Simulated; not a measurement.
### Question
WS₂ in space group P6_3/mmc (No. 194; W on 2d, S on 4f) is relaxed with PBE+D3(BJ) (plane waves, PAW). What lattice parameters of the conventional cell result?

### Answer
a = 3.154 Å, c = 12.141 Å.

### Question
Give the free coordinates with the occupied sites.

### Answer
In one choice of origin and axes:

```csv
atom,site,symmetry,x,y,z
W,2d,-6m2,0.6667,0.3333,0.2500
S,4f,3m.,0.3333,0.6667,0.1203
```

### Question
Is it a metal or does it have a gap at this level?

### Answer
A gap of 0.88 eV, indirect.

Measured, for comparison: gap (eV) 1.35 [bulk 2H; room temperature; as given in Carlos M. O. Bastos, Rafael Besse, Juarez L. F. Da Silva et al., Physical Review Materials (2019), arXiv:1903.08112] against 0.88; a (Å) 3.153 [room temperature; 300 K; as given in arXiv:1605.07067] against 3.154; c (Å) 12.323 [room temperature; 300 K; as given in arXiv:1605.07067] against 12.141. The calculation is for a static lattice.

The PBE+D3(BJ) relaxation kept the symmetry of its start; phonons on a q-mesh show no instability. No spin polarisation was allowed. Scalar-relativistic: spin–orbit coupling is off unless named, which matters more the heavier the elements.

Potentials: the later of the program's two PAW sets.
